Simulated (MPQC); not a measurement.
**C4H5N (pyrrole) at UB3LYP5/STO-6G**

What is the energy change on altering one bond length of C4H5N (pyrrole) at UB3LYP5/STO-6G? 

The calculation is run with MPQC 2.3.1.

**What is known from experiment.**

Electron energy loss spectroscopy of the gas, at a resolution of 18 meV, places the N-H stretch $\nu_1$, the stiffest mode, at 437 meV and the N-H out-of-plane bend $\nu_{16}$, the softest, at 59 meV [2]. The C-H out-of-plane bends $\nu_{11}$, $\nu_{13}$ and $\nu_{14}$ form a group centred near 89 meV [2], a value for the unresolved group and not for a separately resolved mode. The stretch is an anharmonic fundamental, and a harmonic calculation should come out higher by roughly 20 meV.

Excitation curves of the vibrations in the same experiment show temporary anion resonances centred at about 2.45 eV, assigned to $\pi_1^*(b_1)$, and 3.5 eV, assigned to $\pi_2^*(a_2)$ [2]. These are electron attachment energies above the vacuum level; they lie in the continuum and are not to be equated with virtual orbital energies.

The positron binding energy is $165 \pm 10$ meV, from energy-resolved annihilation in the gas, where binding shifts the C-H stretch resonance down to a peak near 0.2 eV [1]. Significant annihilation also occurs over a broad range without fundamental modes, which makes the fit less certain [1].

Sources

[1] "Positron annihilation and binding in aromatic and other ring molecules" (2023, arXiv:2312.02779)
[2] "Coupling of distant parts of pyrrole molecule through virtual and resonant states" (2022, arXiv:2208.13539)

This is context; the session makes no direct comparison.

### 1 The molecule

The species is C4H5N (10 atoms), typed as a singlet with charge 0. SMILES: `c1cc[nH]c1`. Geometry: relaxed at PBE0-D4/def2-TZVP.

Bond lengths: C1–C2 1.417 Å, C2–C3 1.371 Å, C3–N4 1.363 Å, C1–C5 1.371 Å, N4–C5 1.363 Å, C1–H6 1.079 Å, C2–H7 1.079 Å, C3–H8 1.078 Å, N4–H9 1.003 Å, C5–H10 1.078 Å. Some angles: C1–C2–C3 107.3°, C2–C1–C5 107.3°, C2–C3–N4 107.7°, C3–N4–C5 110.0°, C1–C5–N4 107.7°, C1–C2–H7 126.9°, C3–C2–H7 125.7°, C2–C1–H6 126.9°, C5–C1–H6 125.7°, C2–C3–H8 131.0°.

### 2 Energy and gradient at UB3LYP5/STO-6G

Contents of run.in:

```
molecule<Molecule>: (
  symmetry = c1
  unit = angstrom
  { atoms geometry } = {
    C  [ 0.384600       0.594100      -0.956400 ]
    C  [ 0.750200      -0.724400      -0.589800 ]
    C  [ 0.090300      -1.022300       0.574600 ]
    N  [ -0.655400       0.066100       0.918400 ]
    C  [ -0.486100       1.056300      -0.003400 ]
    H  [ 0.721300       1.143400      -1.821400 ]
    H  [ 1.421500      -1.381800      -1.119400 ]
    H  [ 0.092400      -1.914300       1.179700 ]
    H  [ -1.241900       0.129000       1.729700 ]
    H  [ -0.993800       2.002600       0.090700 ]
  }
)
basis<GaussianBasisSet>: (
  name = "STO-6G"
  molecule = $:molecule
  puream = no
)
mpqc: (
  checkpoint = no
  savestate = no
  restart = no
  do_energy = yes
  do_gradient = yes
  optimize = no
  mole<UKS>: (
    molecule = $:molecule
    basis = $:basis
    total_charge = 0
    multiplicity = 1
    memory = 1000000000
    print_evals = yes
    print_npa = yes
    maxiter = 60
    functional<SumDenFunctional>: (
      a0 = 0.2
      coefs = [ 0.8 0.72 0.19 0.81 ]
      funcs: [ <SlaterXFunctional>: () <Becke88XFunctional>: () <VWN5LCFunctional>: () <LYPCFunctional>: () ]
    )
    integrator<RadialAngularIntegrator>: ( grid = xfine )
    guess_wavefunction<UHF>: (
      molecule = $:molecule
      total_charge = 0
      multiplicity = 1
      memory = 1000000000
      value_accuracy = 1e-3
      basis<GaussianBasisSet>: (
        name = "MINI (Huzinaga)"
        molecule = $:molecule
      )
    )
  )
)
```

Started as:

```sh
mpqc -o run.out run.in
```

The log of the run:

```text
MPQC: Massively Parallel Quantum Chemistry
                                   Version 2.3.1

  Using IntegralV3 by default for molecular integrals evaluation

      USCF::init: total charge = 0

      alpha = [ 18 ]
      beta  = [ 18 ]

  USCF::init: total charge = 0

  alpha = [ 18 ]
  beta  = [ 18 ]

  Molecular formula C4H5N

  MPQC options:
    matrixkit     = <ReplSCMatrixKit>
    restart       = no
    checkpoint    = no
    savestate     = no
    do_energy     = yes
    do_gradient   = yes
    optimize      = no
    write_pdb     = no
    print_mole    = yes
    print_timings = yes

  SCF::compute: energy accuracy = 1.0000000e-08

  nuclear repulsion energy =  161.7348757785

  Using guess wavefunction as starting vector

      SCF::compute: energy accuracy = 1.0000000e-03

      nuclear repulsion energy =  161.7348757785

      Starting from core Hamiltonian guess

      Using symmetric orthogonalization.
      n(basis):            30
      Maximum orthogonalization residual = 3.07809
      Minimum orthogonalization residual = 0.133148
      Beginning iterations.  Basis is MINI (Huzinaga).
      iter     1 energy = -206.8941891521 delta = 3.02064e-01
      iter     2 energy = -207.1034964694 delta = 4.23915e-02
      iter     3 energy = -207.1286444897 delta = 1.77980e-02
      iter     4 energy = -207.1314897203 delta = 6.75254e-03
      iter     5 energy = -207.1316424492 delta = 1.41201e-03

      <S^2>exact = 0.000000
      <S^2>      = -0.000000

      total scf energy = -207.1316424492

[... 8 lines left out ...]
  iter     2 energy = -208.9475036751 delta = 5.28520e-01
[... 3 lines left out ...]
  iter     4 energy = -209.4427075946 delta = 2.61550e-02
[... 3 lines left out ...]
  iter     6 energy = -209.4488955080 delta = 2.36809e-03
[... 3 lines left out ...]
  iter     8 energy = -209.4490118554 delta = 3.01219e-04
[... 3 lines left out ...]
  iter    10 energy = -209.4490073553 delta = 4.31472e-05
[... 3 lines left out ...]
  iter    12 energy = -209.4490042603 delta = 8.57028e-06
[... 3 lines left out ...]
  iter    14 energy = -209.4490041762 delta = 3.72344e-06
[... 3 lines left out ...]
  iter    16 energy = -209.4490042890 delta = 1.25129e-05
[... 3 lines left out ...]
  iter    18 energy = -209.4490040245 delta = 1.12787e-06
[... 3 lines left out ...]
  iter    20 energy = -209.4490040123 delta = 1.82004e-07
[... 2 lines left out ...]
  Integrated electron density error = -0.000000355127
  iter    22 energy = -209.4490046669 delta = 2.50012e-08
  Integrated electron density error = -0.000000355127
[... 1 line left out ...]
  Integrated electron density error = -0.000000355123
  iter    24 energy = -209.4490046660 delta = 1.06798e-07
  Integrated electron density error = -0.000000355126
[... 1 line left out ...]
  Integrated electron density error = -0.000000355127
  iter    26 energy = -209.4490046675 delta = 1.80169e-08
[... 8 lines left out ...]
  Integrated electron density error = -0.000000352054
[... 8 lines left out ...]
  Gradient of the MolecularEnergy:
[... 37 lines left out ...]
    Molecule:
      Molecular formula: C4H5N
      molecule<Molecule>: (
        symmetry = c1
        unit = "angstrom"
        {  n atoms                        geometry                     }={
           1     C [    0.3846000000     0.5941000000    -0.9564000000]
           2     C [    0.7502000000    -0.7244000000    -0.5898000000]
           3     C [    0.0903000000    -1.0223000000     0.5746000000]
[... 6 lines of this table left out ...]
          10     H [   -0.9938000000     2.0026000000     0.0907000000]
        }
      )
      Atomic Masses:
         12.00000   12.00000   12.00000   14.00307   12.00000
          1.00783    1.00783    1.00783    1.00783    1.00783

    Electronic basis:
      GaussianBasisSet:
        nbasis = 30
        nshell = 15
        nprim  = 90
        name = "STO-6G"
    Natural Population Analysis:
       n   atom    charge     ne(S)     ne(P)
        1    C   -0.112003  3.069518  3.042485
        2    C   -0.111980  3.069518  3.042461
        3    C    0.010851  3.046962  2.942187
[... 6 lines of this table left out ...]
       10    H    0.050924  0.949076

    SCF Parameters:
      maxiter = 60
      density_reset_frequency = 10
      level_shift = 0.250000

    UnrestrictedSCF Parameters:
      charge = 0.0000000000
      nalpha = 18
      nbeta = 18
      alpha = [ 18 ]
      beta  = [ 18 ]

    Functional:
      Sum of Functionals:
        +0.2000000000000000 Hartree-Fock Exchange
        +0.8000000000000000
          Object of type SlaterXFunctional
        +0.7200000000000000
          Object of type Becke88XFunctional
        +0.1900000000000000
          Object of type VWN5LCFunctional
        +0.8100000000000001
          Object of type LYPCFunctional
    Integrator:
      RadialAngularIntegrator:
        Pruned xfine grid employed
                                CPU  Wall
mpqc:                         91.59 91.60
  NAO:                         0.00  0.00
  calc:                       91.57 91.58
    compute gradient:         27.74 27.74
      nuc rep:                 0.00  0.00
      one electron gradient:   0.06  0.06
      overlap gradient:        0.01  0.01
      two electron gradient:  27.67 27.68
        grad:                 27.67 27.68
          integrate:          22.45 22.46
          two-body:            5.14  5.15
[... 11 lines of this table left out ...]
  input:                       0.02  0.02
```

Run time: 92 s. Hardware: 1 thread of Arm Neoverse N1, shared host; peak memory 0.08 GiB.

### 3 The distorted shape at the same level

Contents of mol.in:

```
% C4H5N
molecule<Molecule>: (
   symmetry = c1
   unit = angstrom
   { atoms geometry } = {
      C  [ 0.367766       0.566637      -0.913152 ]
      C  [ 0.733366      -0.751863      -0.546552 ]
      C  [ 0.073466      -1.049763       0.617848 ]
      N  [ -0.672234       0.038637       0.961648 ]
      C  [ -0.502934       1.028837       0.039848 ]
      H  [ 0.721300       1.143400      -1.821400 ]
      H  [ 1.404666      -1.409263      -1.076152 ]
      H  [ 0.075566      -1.941763       1.222948 ]
      H  [ -1.258734       0.101537       1.772948 ]
      H  [ -1.010634       1.975137       0.133948 ]
   }
)
basis<GaussianBasisSet>: (
   name = "STO-6G"
   molecule = $:molecule
   puream = no
)
mpqc: (
   checkpoint = no
   savestate = no
   restart = no
   do_energy = yes
   do_gradient = yes
   optimize = no
   mole<UKS>: (
      molecule = $:molecule
      basis = $:basis
      total_charge = 0
      multiplicity = 1
      memory = 1000000000
      print_evals = yes
      print_npa = yes
      maxiter = 60
      functional<SumDenFunctional>: (
         a0 = 0.2
         coefs = [ 0.8 0.72 0.19 0.81 ]
         funcs: [ <SlaterXFunctional>: () <Becke88XFunctional>: () <VWN5LCFunctional>: () <LYPCFunctional>: () ]
      )
      integrator<RadialAngularIntegrator>: ( grid = xfine )
      guess_wavefunction<UHF>: (
         molecule = $:molecule
         total_charge = 0
         multiplicity = 1
         memory = 1000000000
         value_accuracy = 1e-3
         basis<GaussianBasisSet>: (
            name = "MINI (Huzinaga)"
            molecule = $:molecule
         )
      )
   )
)
```

Started as:

```sh
mpqc mol.in > mol.out
```

The log of the run:

```text
MPQC: Massively Parallel Quantum Chemistry
                                   Version 2.3.1

  Using IntegralV3 by default for molecular integrals evaluation

      USCF::init: total charge = 0

      alpha = [ 18 ]
      beta  = [ 18 ]

  USCF::init: total charge = 0

  alpha = [ 18 ]
  beta  = [ 18 ]

  Molecular formula C4H5N

  MPQC options:
    matrixkit     = <ReplSCMatrixKit>
    restart       = no
    checkpoint    = no
    savestate     = no
    do_energy     = yes
    do_gradient   = yes
    optimize      = no
    write_pdb     = no
    print_mole    = yes
    print_timings = yes

  SCF::compute: energy accuracy = 1.0000000e-08

  nuclear repulsion energy =  161.4942851664

  Using guess wavefunction as starting vector

      SCF::compute: energy accuracy = 1.0000000e-03

      nuclear repulsion energy =  161.4942851664

      Starting from core Hamiltonian guess

      Using symmetric orthogonalization.
      n(basis):            30
      Maximum orthogonalization residual = 3.07347
      Minimum orthogonalization residual = 0.133111
      Beginning iterations.  Basis is MINI (Huzinaga).
      iter     1 energy = -206.8975975618 delta = 3.02094e-01
      iter     2 energy = -207.1083791531 delta = 4.26375e-02
      iter     3 energy = -207.1337425362 delta = 1.78854e-02
      iter     4 energy = -207.1366368973 delta = 6.79636e-03
      iter     5 energy = -207.1367884123 delta = 1.41076e-03

      <S^2>exact = 0.000000
      <S^2>      = -0.000000

      total scf energy = -207.1367884123

[... 8 lines left out ...]
  iter     2 energy = -208.9379788914 delta = 5.24228e-01
[... 3 lines left out ...]
  iter     4 energy = -209.4413418195 delta = 2.64493e-02
[... 3 lines left out ...]
  iter     6 energy = -209.4475578598 delta = 2.41114e-03
[... 3 lines left out ...]
  iter     8 energy = -209.4476779055 delta = 3.09574e-04
[... 3 lines left out ...]
  iter    10 energy = -209.4476733625 delta = 4.35174e-05
[... 3 lines left out ...]
  iter    12 energy = -209.4477402805 delta = 8.61151e-06
[... 3 lines left out ...]
  iter    14 energy = -209.4477402457 delta = 3.97082e-06
[... 3 lines left out ...]
  iter    16 energy = -209.4477403619 delta = 1.47589e-05
[... 3 lines left out ...]
  iter    18 energy = -209.4477401269 delta = 1.31531e-06
[... 3 lines left out ...]
  iter    20 energy = -209.4477401005 delta = 1.96341e-07
[... 2 lines left out ...]
  Integrated electron density error = -0.000000344593
  iter    22 energy = -209.4477406759 delta = 2.53139e-08
  Integrated electron density error = -0.000000344592
[... 1 line left out ...]
  Integrated electron density error = -0.000000344592
  iter    24 energy = -209.4477406771 delta = 8.45885e-08
  Integrated electron density error = -0.000000344592
[... 1 line left out ...]
  Integrated electron density error = -0.000000344593
  iter    26 energy = -209.4477406788 delta = 1.51055e-08
[... 8 lines left out ...]
  Integrated electron density error = -0.000000341245
[... 8 lines left out ...]
  Gradient of the MolecularEnergy:
[... 37 lines left out ...]
    Molecule:
      Molecular formula: C4H5N
      molecule<Molecule>: (
        symmetry = c1
        unit = "angstrom"
        {  n atoms                        geometry                     }={
           1     C [    0.3677660000     0.5666370000    -0.9131520000]
           2     C [    0.7333660000    -0.7518630000    -0.5465520000]
           3     C [    0.0734660000    -1.0497630000     0.6178480000]
[... 6 lines of this table left out ...]
          10     H [   -1.0106340000     1.9751370000     0.1339480000]
        }
      )
      Atomic Masses:
         12.00000   12.00000   12.00000   14.00307   12.00000
          1.00783    1.00783    1.00783    1.00783    1.00783

    Electronic basis:
      GaussianBasisSet:
        nbasis = 30
        nshell = 15
        nprim  = 90
        name = "STO-6G"
    Natural Population Analysis:
       n   atom    charge     ne(S)     ne(P)
        1    C   -0.103372  3.083076  3.020296
        2    C   -0.116779  3.070529  3.046250
        3    C    0.010859  3.046844  2.942297
[... 6 lines of this table left out ...]
       10    H    0.051020  0.948980

    SCF Parameters:
      maxiter = 60
      density_reset_frequency = 10
      level_shift = 0.250000

    UnrestrictedSCF Parameters:
      charge = 0.0000000000
      nalpha = 18
      nbeta = 18
      alpha = [ 18 ]
      beta  = [ 18 ]

    Functional:
      Sum of Functionals:
        +0.2000000000000000 Hartree-Fock Exchange
        +0.8000000000000000
          Object of type SlaterXFunctional
        +0.7200000000000000
          Object of type Becke88XFunctional
        +0.1900000000000000
          Object of type VWN5LCFunctional
        +0.8100000000000001
          Object of type LYPCFunctional
    Integrator:
      RadialAngularIntegrator:
        Pruned xfine grid employed
                                CPU  Wall
mpqc:                         91.97 91.99
  NAO:                         0.00  0.00
  calc:                       91.95 91.97
    compute gradient:         27.65 27.65
      nuc rep:                 0.00  0.00
      one electron gradient:   0.06  0.06
      overlap gradient:        0.01  0.01
      two electron gradient:  27.59 27.59
        grad:                 27.59 27.59
          integrate:          22.44 22.45
          two-body:            5.07  5.07
[... 11 lines of this table left out ...]
  input:                       0.02  0.02
```

It took 92 s on 1 thread of Arm Neoverse N1, shared host; peak memory 0.08 GiB.

### 4 Results

At UB3LYP5/STO-6G:

| quantity | value |
| --- | --- |
| first shape: total energy | -209.44900 Eh |
| first shape: largest force on an atom | 2.011 eV/Å |
| distorted shape: total energy | -209.44774 Eh |
| distorted shape: largest force on an atom | 2.738 eV/Å |
| energy change with the C1–H6 bond stretched from 1.079 to 1.133 Å | 0.034 eV |

**Reading.** With the C1–H6 bond stretched from 1.079 to 1.133 Å the energy rises by 0.03 eV (0.8 kcal/mol). The first shape isn't relaxed at this level, so the change isn't measured from a minimum. The largest force (first shape) is 2.01 eV/Å: the shape isn't a stationary point for this species at this level.
